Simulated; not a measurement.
# CClF3: a ladder of functionals and wavefunction methods

How much do the methods differ for CClF3? The plan is to run it at one geometry with functionals of several rungs and with coupled cluster, and see how far each lands from CCSD(T) at the basis-set limit for the atomisation energy.

Computed with an electronic-structure code, Gaussian basis. Level: functionals in def2-TZVPP, the program's frozen cores in correlated methods.

Levels to be run: LDA (SPW92), PBE-D4, revPBE-D4, BLYP-D4, r2SCAN-D4, B97M-V, PBE0-D4, B3LYP-D4, r2SCANh-D4, r2SCAN0-D4, HSE06-D4, BHLYP-D4, CAM-B3LYP-D4, LC-ωPBE, ωB97X-V, ωB97M-V, B2PLYP, PBE-QIDH; CCSD(T)/def2-SVP; CCSD(T)/def2-TZVPP; CCSD(T)/def2-QZVPP; extrapolation to the limit; RPA on PBE.

## 1. The geometry

All runs share one geometry, relaxed beforehand with PBE0-D4 in a triple-zeta def2 set.

SMILES `FC(F)(F)Cl`, 5 atoms, charge 0, spin multiplicity 1.

Atoms are counted from 1 here; the program's logs count them from 0.

Bond lengths: F1–C2 1.322 Å, C2–F3 1.322 Å, C2–F4 1.322 Å, C2–Cl5 1.755 Å. Angles: F1–C2–F3 108.7°, F1–C2–F4 108.7°, F1–C2–Cl5 110.2°, F3–C2–F4 108.7°, F3–C2–Cl5 110.2°, F4–C2–Cl5 110.2°.

## 2. LDA

This LDA is Slater exchange with PW92 correlation.

File in.yaml:

```yaml
crystal:
  periodic: [false, false, false]
  atoms:
    - {symbol: F, position_ang: [0.213658, 0.019108, 1.326099]}
    - {symbol: C, position_ang: [-0.002242, -0.082454, 0.026069]}
    - {symbol: F, position_ang: [-1.249589, -0.474647, -0.167098]}
    - {symbol: F, position_ang: [0.811665, -0.998971, -0.468455]}
    - {symbol: Cl, position_ang: [0.276309, 1.463263, -0.758016]}
basis:
  gaussian: {orbitals: def2-TZVPP}
hamiltonian: {xc: lda}
output: {orbitals: {seedname: orbitals}}
```

Launch:

```sh
$ dft run in.yaml --threads 2 --pin off --events-out ev --progress --plain --max-ram 32768MiB --backend cpu
```

Further steps of the session: PBE-D4 (GGA); revPBE-D4 (GGA); BLYP-D4 (GGA); r2SCAN-D4 (meta-GGA); B97M-V (meta-GGA); B3LYP-D4 (hybrid); r2SCANh-D4 (hybrid); r2SCAN0-D4 (hybrid); HSE06-D4 (hybrid); BHLYP-D4 (hybrid); CAM-B3LYP-D4 (range-separated); LC-ωPBE (range-separated); ωB97X-V (range-separated); ωB97M-V (range-separated); B2PLYP (double hybrid); PBE-QIDH (double hybrid); CCSD(T) in def2-SVP; CCSD(T) in def2-TZVPP; CCSD(T) in def2-QZVPP; RPA on PBE orbitals.

Before running them: what should the planned runs give, taken together? Wanted: atomisation energy, CCSD(T)/CBS; farthest beyond LDA; mean size of error, GGA; mean size of error, meta-GGA; mean size of error, hybrid; mean size of error, range-separated; mean size of error, double hybrid; gap, smallest and largest; T1 diagnostic.

As calculated:

```
                               quantity                                  value
        atomisation energy, CCSD(T)/CBS                          1813.5 kJ/mol
  functionals within 9.1 kJ/mol (0.5 %)     r2SCANh-D4, CAM-B3LYP-D4, PBE-QIDH
                    farthest beyond LDA               BHLYP-D4 (-149.9 kJ/mol)
                mean size of error, GGA                            52.6 kJ/mol
           mean size of error, meta-GGA                            19.6 kJ/mol
             mean size of error, hybrid                            46.2 kJ/mol
    mean size of error, range-separated                            15.4 kJ/mol
      mean size of error, double hybrid                            18.9 kJ/mol
              gap, smallest and largest  7.30 eV (BLYP-D4), 15.65 eV (LC-ωPBE)
                          T1 diagnostic                                 0.0114
triples share of the correlation energy                                  3.3 %
```

The LDA atomisation energy is off by 479.9 kJ/mol (26 %): it overbinds. PBE-D4 is off by +119.4 kJ/mol. Double hybrids carry the basis error of their MP2 part in triple zeta, and no dispersion term here, so their miss is partly the set-up's. By mean error the best rung here is range-separated (15.4 kJ/mol) and the worst beyond LDA is GGA (52.6 kJ/mol). The gap between the best rungs is small, so their order is not settled. RPA and LDA stand outside this count. The reference freezes the cores and leaves out relativity and excitations past (T), so misses under about 9.1 kJ/mol can't be ranked. Hartree-Fock recovers 64 % of the binding; the rest is correlation. CCSD(T) in def2-SVP is off by -106.1 kJ/mol, more than most functionals: a good method in a small basis is no reference. The gap grows from 7.3 to 15.6 eV across the functionals, mostly with the share of exact exchange. Against the measured enthalpy of formation, CCSD(T)/CBS is off by -4.1 kJ/mol and PBE-D4 by -123.5 kJ/mol. Left out at every level are anharmonicity, which would lower the calculated values a little, and the spin-orbit lowering of the F, C, Cl atoms, which would raise them by several kJ/mol an atom or more for Cl, Br and I; core-valence correlation, missing in the reference, would lower it.

**Sources of the measured values.**

Active Thermochemical Tables 1.112 reports, for the gas of CClF3 at 298.15 K: enthalpy of formation -710.3 ± 0.75 kJ/mol.

Run times: 22 of the runs behind this (inputs of 5 atoms) needed 1 to 26 s of wall time each (median 2.2 s), on 2 threads (processor not recorded), plus one NVIDIA H100 GPU for one of the runs. Of these: BLYP-D4/def2-TZVPP single point, 1 s on 2 threads; PBE0-D4/def2-TZVPP single point, 1.3 s on 2 threads; B3LYP-D4/def2-TZVPP single point, 1.9 s on 2 threads; r2SCAN-D4/def2-TZVPP single point, 2.2 s on 2 threads; wB97M-V/def2-TZVPP single point, 4.6 s on 2 threads; PBE0-D4/def2-TZVP vibrational analysis, 26 s on 2 threads. The times give a sense of scale, and aren't a controlled comparison. Some GPUs were shared with other jobs. The program was a development build.
